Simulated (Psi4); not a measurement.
**C3H8 (propane) at B3LYP/6-31G(d) (Cartesian functions)**

Aim: the vertical ionisation energy of C3H8 (propane) at B3LYP/6-31G* (Cartesian functions), from 2 runs. The job is set up through a Python script.

The results are computed with Psi4 1.11.

**Experimental background.**

From NIST CCCBDB, for the gas: dipole moment 0.08 D.

How close the calculation comes is told below.

### 1 The structure to begin with

C3H8: 11 atoms, total charge 0, spin state singlet. As SMILES, `CCC`. The shape is that of a PBE0-D4/def2-TZVP optimisation.

Bond lengths: C1–C2 1.519 Å, C2–C3 1.519 Å, C1–H4 1.094 Å, C1–H5 1.094 Å, C1–H6 1.093 Å, C2–H7 1.095 Å, C2–H8 1.095 Å, C3–H9 1.093 Å, C3–H10 1.094 Å, C3–H11 1.094 Å. Some angles: C1–C2–C3 112.7°, C1–C2–H7 109.5°, C1–C2–H8 109.5°, C3–C2–H7 109.5°, C3–C2–H8 109.5°, C2–C1–H4 111.1°, C2–C1–H5 111.1°, C2–C1–H6 111.7°, C2–C3–H9 111.7°, C2–C3–H10 111.0°.

### 2 Energy and forces at B3LYP/6-31G(d) (Cartesian functions)

File c3h8.py:

```python
import psi4

psi4.set_memory(1600000000)
psi4.set_num_threads(1)
psi4.core.set_output_file('psi4.out', False)

m = psi4.geometry("""
0 1
C     -0.832500     0.724300    -0.658500
C     -0.124000     0.185100     0.572600
C      0.924300    -0.861400     0.234500
H     -1.340400    -0.077400    -1.202300
H     -0.122300     1.189000    -1.348600
H     -1.581700     1.475200    -0.396800
H      0.347000     1.012100     1.114700
H     -0.861000    -0.244700     1.259400
H      1.423000    -1.237800     1.130800
H      1.692700    -0.448800    -0.425700
H      0.475000    -1.715700    -0.280200
symmetry c1
no_reorient
no_com
""")

options = {'basis': '6-31G*', 'puream': False, 'e_convergence': 1e-09, 'd_convergence': 1e-08, 'scf_type': 'pk', 'dft_radial_points': 99, 'dft_spherical_points': 590}
psi4.set_options(options)

e_tot, wfn = psi4.gradient('b3lyp', molecule=m, return_wfn=True)
psi4.oeprop(wfn, 'MAYER_INDICES', 'QUADRUPOLE', 'WIBERG_LOWDIN_INDICES')
print('gradient / Eh bohr^-1')
print(e_tot.np.round(6))
print(f'energy = {wfn.energy():.10f} Eh')
```

The run is started by

```bash
$ python c3h8.py
```

psi4.out:

```text
[...]
  Running in c1 symmetry.
[...]
  Nuclear repulsion =   82.789000547304880
[...]
  Multiplicity = 1
[...]
  Nalpha       = 13
  Nbeta        = 13
[...]
    Number of basis functions: 61
[...]
   @RKS iter   1:  -118.80756024661940   -2.73807e-01   1.30130e-02 DIIS/ADIIS
[...]
   @RKS iter   9:  -119.14399621821816   -1.36993e-11   4.69076e-09 DIIS
[...]
    Orbital Energies [Eh]
    ---------------------
    Doubly Occupied:
       1A    -10.175618     2A    -10.167895     3A    -10.167879
       4A     -0.778106     5A     -0.676943     6A     -0.580540
       7A     -0.454008     8A     -0.433610     9A     -0.394576
      10A     -0.376772    11A     -0.333953    12A     -0.333130
      13A     -0.323700
[...]
  @RKS Final Energy:  -119.14399621821816
   => Energetics <=
    Nuclear Repulsion Energy =             82.7890005473048802
    One-Electron Energy =                -322.2502099291220361
    Two-Electron Energy =                 135.9246401683249132
    DFT Exchange-Correlation Energy =     -15.6074270047259258
    Empirical Dispersion Energy =           0.0000000000000000
    VV10 Nonlocal Energy =                  0.0000000000000000
    Total Energy =                       -119.1439962182181631
[...]
  -Total Gradient:
     Atom            X                  Y                   Z
    ------   -----------------  -----------------  -----------------
       1        0.002081569210    -0.001706398529     0.003121886752
       2        0.000856161715    -0.001297489075    -0.004061138161
       3       -0.002908666508     0.002884464938     0.000585536022
       4        0.001268197428     0.001526947736     0.001375971762
       5       -0.001267941667    -0.001125001977     0.001657673720
       6        0.001764340827    -0.001731047553    -0.000348049688
       7       -0.000922755278    -0.001756896383    -0.001287587493
       8        0.001562799472     0.000824932744    -0.001596280498
       9       -0.001261747981     0.000997212302    -0.001868079605
      10       -0.001846807119    -0.000613821834     0.001366768443
      11        0.000674835444     0.001997119611     0.001053364464
[...]
 Multipole Moments:
 ------------------------------------------------------------------------------------
     Multipole            Electronic (a.u.)      Nuclear  (a.u.)        Total (a.u.)
 ------------------------------------------------------------------------------------
 L = 1.  Multiply by 2.5417464519 to convert [e a0] to [Debye]
 Dipole X            :          0.2995124           -0.3040569           -0.0045446
 Dipole Y            :         -0.4465963            0.4533453            0.0067490
 Dipole Z            :         -1.3830698            1.4038775            0.0208077
 Magnitude           :                                                    0.0223420
 L = 2.  Multiply by 1.3450342976 to convert [e a0^2] to [Debye ang]
 Quadrupole XX       :        -86.2582927           70.2339106          -16.0243820
 Quadrupole XY       :         49.0965491          -48.8588871            0.2376620
[...]
```

On the terminal:

```text
gradient / Eh bohr^-1
[[ 0.002082 -0.001706  0.003122]
 [ 0.000856 -0.001297 -0.004061]
 [-0.002909  0.002884  0.000586]
 [ 0.001268  0.001527  0.001376]
 [-0.001268 -0.001125  0.001658]
 [ 0.001764 -0.001731 -0.000348]
 [-0.000923 -0.001757 -0.001288]
 [ 0.001563  0.000825 -0.001596]
 [-0.001262  0.000997 -0.001868]
 [-0.001847 -0.000614  0.001367]
 [ 0.000675  0.001997  0.001053]]
energy = -119.1439962182 Eh
```

Run time: 9.3 s. Hardware: 1 thread of AMD EPYC 9R45 (Zen 5), shared host; peak memory 1.3 GiB.

### 3 The doublet cation: a single-point energy at UB3LYP/6-31G(d) (Cartesian functions)

File c3h8.py:

```python
import psi4

psi4.set_memory('1600 MB')
psi4.set_num_threads(1)
psi4.set_output_file('psi4.out', False)

molecule = psi4.geometry("""
1 2
C     -0.832500     0.724300    -0.658500
C     -0.124000     0.185100     0.572600
C      0.924300    -0.861400     0.234500
H     -1.340400    -0.077400    -1.202300
H     -0.122300     1.189000    -1.348600
H     -1.581700     1.475200    -0.396800
H      0.347000     1.012100     1.114700
H     -0.861000    -0.244700     1.259400
H      1.423000    -1.237800     1.130800
H      1.692700    -0.448800    -0.425700
H      0.475000    -1.715700    -0.280200
symmetry c1
no_reorient
no_com
""")

options = {'basis': '6-31G*', 'reference': 'uks', 'puream': False, 'e_convergence': 1e-09, 'd_convergence': 1e-08, 'scf_type': 'pk', 'dft_radial_points': 99, 'dft_spherical_points': 590, 'maxiter': 200}
psi4.set_options(options)

E, wfn = psi4.energy('b3lyp', molecule=molecule, return_wfn=True)
psi4.oeprop(wfn, 'MAYER_INDICES', 'WIBERG_LOWDIN_INDICES', 'LOWDIN_CHARGES')
print(f'total energy {E:.8f} hartree = {E * 27.211386:.5f} eV')
```

The run is started by

```bash
$ python c3h8.py
```

psi4.out:

```text
[...]
  Running in c1 symmetry.
[...]
  Nuclear repulsion =   82.789000547304880
[...]
  Multiplicity = 2
[...]
  Nalpha       = 13
  Nbeta        = 12
[...]
    Number of basis functions: 61
[...]
   @UKS iter   1:  -118.53165563142045    2.09713e-03   1.00214e-02 ADIIS/DIIS
[...]
   @UKS iter  20:  -118.72350825492654    5.65080e-10   6.48402e-09 DIIS
[...]
   @S^2 Observed:                7.526510454E-01
[...]
    Orbital Energies [Eh]
    ---------------------
    Alpha Occupied:
       1A    -10.467408     2A    -10.421223     3A    -10.421193
       4A     -1.053475     5A     -0.932429     6A     -0.859235
       7A     -0.740505     8A     -0.682215     9A     -0.651634
      10A     -0.638981    11A     -0.607943    12A     -0.597059
      13A     -0.580333
    Alpha Virtual:
      14A     -0.125002    15A     -0.089972    16A     -0.071399
      17A     -0.062272    18A     -0.042919    19A     -0.035081
      20A     -0.028471    21A     -0.015036    22A     -0.009585
      23A      0.025535    24A      0.276705    25A      0.277802
[...]
  @UKS Final Energy:  -118.72350825492654
   => Energetics <=
    Nuclear Repulsion Energy =             82.7890005473048802
    One-Electron Energy =                -315.4775834926379616
    Two-Electron Energy =                 129.2726816141102688
    DFT Exchange-Correlation Energy =     -15.3076069237037231
    Empirical Dispersion Energy =           0.0000000000000000
    VV10 Nonlocal Energy =                  0.0000000000000000
    Total Energy =                       -118.7235082549265428
[...]
 Multipole Moments:
 ------------------------------------------------------------------------------------
     Multipole            Electronic (a.u.)      Nuclear  (a.u.)        Total (a.u.)
 ------------------------------------------------------------------------------------
 L = 1.  Multiply by 2.5417464519 to convert [e a0] to [Debye]
 Dipole X            :          0.2631356           -0.3040569           -0.0409213
 Dipole Y            :         -0.3922099            0.4533453            0.0611354
 Dipole Z            :         -1.2142589            1.4038775            0.1896186
 Magnitude           :                                                    0.2033896
[...]
```

On the terminal:

```text
total energy -118.72350825 hartree = -3230.63121 eV
```

Wall time 24 s (1 thread of AMD EPYC 9R45 (Zen 5), shared host); peak memory 1.3 GiB.

### 4 What came out

At B3LYP/6-31G* (Cartesian functions):

```
                                          quantity          value
                        singlet C3H8: total energy  -119.14400 Eh
                       singlet C3H8: dipole moment         0.06 D
                         singlet C3H8: HOMO energy       -8.81 eV
                         singlet C3H8: LUMO energy        2.63 eV
                       singlet C3H8: HOMO–LUMO gap       11.44 eV
            singlet C3H8: largest force on an atom     0.224 eV/Å
                      doublet cation: total energy  -118.72351 Eh
doublet cation: HOMO energy (highest over α and β)      -15.74 eV
 doublet cation: LUMO energy (lowest over α and β)      -14.07 eV
                              doublet cation: ⟨S²⟩          0.753
vertical ionisation energy (to the doublet cation)      11.442 eV
```

**Reading.** The vertical ionisation energy comes to 11.44 eV (264 kcal/mol). −ε(HOMO) before ionisation, 8.81 eV, is 2.63 eV below this ionisation energy. At B3LYP/6-31G*: The measured dipole moment is 0.08 D (NIST CCCBDB); the computed value is 0.02 D (29 %) too low.
